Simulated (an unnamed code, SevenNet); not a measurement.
**Enthalpy of formation of zinc-blende InAs: levels of theory against measurement**

Reference value: -0.31 eV/atom (measured, 298 K, not corrected to a static lattice; as tabulated in Zhang et al. (2018), doi:10.1038/s41524-018-0065-z).

```tsv
level (code)	value (eV/atom)
SevenNet-l3i5 (SevenNet)	-0.230
LDA (unnamed code)	-0.205
PBE (unnamed code)	?
PBEsol (unnamed code)	-0.198
PBE-D3(BJ) (unnamed code)	?
rVV10 (unnamed code)	-0.200
r²SCAN-D4 (unnamed code)	-0.378
r²SCAN+rVV10 (unnamed code)	?
PBE0 (unnamed code)	-0.369
```

Problem. Some entries are withheld; supply them.

Solution. 
- PBE (unnamed code), value (eV/atom): -0.243
- PBE-D3(BJ) (unnamed code), value (eV/atom): -0.175
- r²SCAN+rVV10 (unnamed code), value (eV/atom): -0.360

Differences against the reference: SevenNet-l3i5 +0.080 eV/atom, LDA +0.105 eV/atom, PBE +0.067 eV/atom, PBEsol +0.112 eV/atom, PBE-D3(BJ) +0.135 eV/atom, rVV10 +0.110 eV/atom, r²SCAN-D4 -0.068 eV/atom, r²SCAN+rVV10 -0.050 eV/atom, PBE0 -0.059 eV/atom.

Nearest, and too close to rank with a margin of 0.030 eV/atom (twice that across the reference) picked here for doubts on the reference and the settings, and for temperature and zero-point motion: r²SCAN+rVV10 (-0.050 eV/atom), PBE0 (-0.059 eV/atom), PBE (+0.067 eV/atom), r²SCAN-D4 (-0.068 eV/atom), SevenNet-l3i5 (+0.080 eV/atom), LDA (+0.105 eV/atom), rVV10 (+0.110 eV/atom). Farthest off: PBE-D3(BJ) (+0.135 eV/atom). Within 0.1 eV/atom: SevenNet-l3i5, PBE, r²SCAN-D4, r²SCAN+rVV10, PBE0. The least costly first-principles kind among them: DFT without exact exchange (PBE, r²SCAN-D4, r²SCAN+rVV10).

The reference has no zero-point or thermal correction, while the calculations are for a static lattice, so the differences are not the levels' errors alone.  Density-functional levels without +SOC have no spin–orbit coupling, which shifts binding energies of heavy elements. PBE0: hybrids on metals are sensitive to the k mesh and can open a false gap. Values are at the level's own relaxed cell; PBE0 at the r²SCAN cell. The unnamed code's density-functional and Hartree–Fock values are scalar-relativistic unless marked +SOC, with PAW data made under PBE.

Machine-learned potentials (SevenNet-l3i5) are trained on DFT data, which may include these solids.

Differences are worked out from the printed values.
